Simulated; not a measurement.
# Al₂H₂ (singlet): trial inputs and their diagnosis

3 inputs are run for Al₂H₂ (singlet) as typed; the log has to tell whether the result can be used and what must change.

The runs use an electronic-structure code, Gaussian basis; the settings change from run to run.

11 further runs of the same task are left out: 3 for a known fault of the program, 8 set aside as unsound or not needed.

## Step 1: The system

The geometry is a PBE0/def2-TZVP stationary point (not a proven minimum).

4 atoms, charge 0, spin multiplicity 1.

Atoms are counted from 1 here; the program's logs count them from 0.

Bond lengths: Al1–Al2 2.635 Å, Al1–H3 1.622 Å, Al2–H4 1.622 Å. Angles: Al2–Al1–H3 120.2°, Al1–Al2–H4 120.2°.

## Step 2: Try 1

Input file in.yaml:

```yaml
crystal:
  periodic: [false, false, false]
  atoms:
    - {symbol: Al, position_ang: [0.000000, -0.153504, 1.308389]}
    - {symbol: Al, position_ang: [0.000000, 0.153504, -1.308389]}
    - {symbol: H, position_ang: [0.000000, 1.143898, 2.282516]}
    - {symbol: H, position_ang: [0.000000, -1.143898, -2.282516]}
basis:
  gaussian: {orbitals: def2-SVP}
hamiltonian: {xc: pbe}
correlation: {method: sc_nevpt2, electrons: outside_noble_gas, active_space: {window: {electrons: 2, orbitals: 2}}}
```

On the command line:

```console
$ dft run in.yaml --threads 1 --pin off --events-out ev --progress --plain --max-ram 2393MiB
```

What it wrote:

```text
Error: invalid value for `correlation.active_space`: it starts from restricted Hartree–Fock orbitals; set hamiltonian.xc: hf without magnetization.spin_polarized
```

Run time: 0.03 s. Hardware: 1 thread of Intel Xeon at 2.50GHz, shared host.

What is wrong: The run was refused. An active space is asked on a functional's orbitals. To mend it, start from Hartree-Fock.

## Step 3: Try 2

Input file in.yaml:

```yaml
crystal:
  periodic: [false, false, false]
  atoms:
    - {symbol: Al, position_ang: [0.000000, -0.153504, 1.308389]}
    - {symbol: Al, position_ang: [0.000000, 0.153504, -1.308389]}
    - {symbol: H, position_ang: [0.000000, 1.143898, 2.282516]}
    - {symbol: H, position_ang: [0.000000, -1.143898, -2.282516]}
basis:
  gaussian: {orbitals: "6-31G*"}
correlation: {active_space: {window: {electrons: 2, orbitals: 2}, states: [{multiplicity: 1, irrep: T2g, weights: [1]}]}}
```

Launched as before.

What it wrote:

```text
Functional definition: HF
  name "HF"
  cite "Fock, Z. Phys. 61, 126 (1930) doi:10.1007/BF01340294"
  parent pbe
  exchange = exact_x
  correlation = 0
the irreps are read with x along [0.000, 1.000, 0.000], y along [0.000, 0.000, 1.000] and z along [1.000, 0.000, 0.000] of the geometry given
720 factors; integrals over basis functions are off by at most 1.8e-7 eV
mean field evaluation 1: about -13193.8453 eV, gradient 8.4e0 eV
mean field evaluation 2: about -13193.8496 eV, gradient 8.4e0 eV
mean field evaluation 4: about -13194.3996 eV, gradient 6.1e-1 eV
mean field evaluation 8: about -13194.4046 eV, gradient 7.5e-4 eV
mean field -13194.40460481 eV, -484.8854257380 hartree, gradient 1.7e-6 eV, S^2 0.000000; 0 other end points of the search recorded, 0 dependent functions left out
reference -13194.40460481 eV, -484.8854257380 hartree; 14, 14 occupied and 28, 28 virtual orbitals, 720 factors
Error: the irrep T2g is not accepted for these orbitals, which take Ag, Au, Bu, Bg, or 1 to 4
```

Wall time 0.94 s (1 thread of Intel Xeon at 2.50GHz, shared host).

**Diagnosis.** The run stopped with an error. The symmetry label isn't in the molecule's group. Fix: name an irrep that the log lists.

## Step 4: Try 3

Input file in.yaml:

```yaml
crystal:
  periodic: [false, false, false]
  atoms:
    - {symbol: Al, position_ang: [0.000000, -0.153504, 1.308389]}
    - {symbol: Al, position_ang: [0.000000, 0.153504, -1.308389]}
    - {symbol: H, position_ang: [0.000000, 1.143898, 2.282516]}
    - {symbol: H, position_ang: [0.000000, -1.143898, -2.282516]}
basis:
  gaussian: {orbitals: aug-cc-pVDZ}
correlation: {method: sc_nevpt2, electrons: outside_noble_gas, active_space: {window: {electrons: 40, orbitals: 30}}}
scf: {lower_state_search: full}
```

Same command.

What it wrote:

```text
Functional definition: HF
  name "HF"
  cite "Fock, Z. Phys. 61, 126 (1930) doi:10.1007/BF01340294"
  parent pbe
  exchange = exact_x
  correlation = 0
712 factors; integrals over basis functions are off by at most 5.1e-4 eV
mean field evaluation 1: about -13194.6160 eV, gradient 8.7e0 eV
mean field evaluation 2: about -13194.6159 eV, gradient 8.7e0 eV
mean field evaluation 4: about -13195.2496 eV, gradient 6.5e-1 eV
mean field evaluation 8: about -13195.2569 eV, gradient 9.1e-4 eV
mean field evaluation 16: about -13179.9816 eV, gradient 1.4e-3 eV
mean field evaluation 32: about -13179.9855 eV, gradient 1.6e-1 eV
mean field -13195.25686517 eV, -484.9167457285 hartree, gradient 1.3e-6 eV, S^2 0.000000; 3 other end points of the search recorded, 0 dependent functions left out; unrestricted orbitals would lower it
reference -13195.25686517 eV, -484.9167457285 hartree; 14, 14 occupied and 58, 58 virtual orbitals, 712 factors
Error: 40 electrons in 30 orbitals form no window around the highest filled level of the reference
```

It took 2.5 s on 1 thread of Intel Xeon at 2.50GHz, shared host.

**Diagnosis.** The run stopped with an error. The active window can't be built from these electrons and orbitals. Fix: choose counts that fit the spin, the electrons and the basis.

## Step 5: Summary

```
try                      level                ended                                                               cause    time
  1       NEVPT2(2,2)/def2-SVP              refused                 an active space is asked on a functional's orbitals  0.03 s
  2         CASSCF(2,2)/6-31G*  stopped by an error                    the symmetry label isn't in the molecule's group  0.94 s
  3  NEVPT2(40,30)/aug-cc-pVDZ  stopped by an error  the active window can't be built from these electrons and orbitals   2.5 s
```

1 refused, 2 stopped by an error.
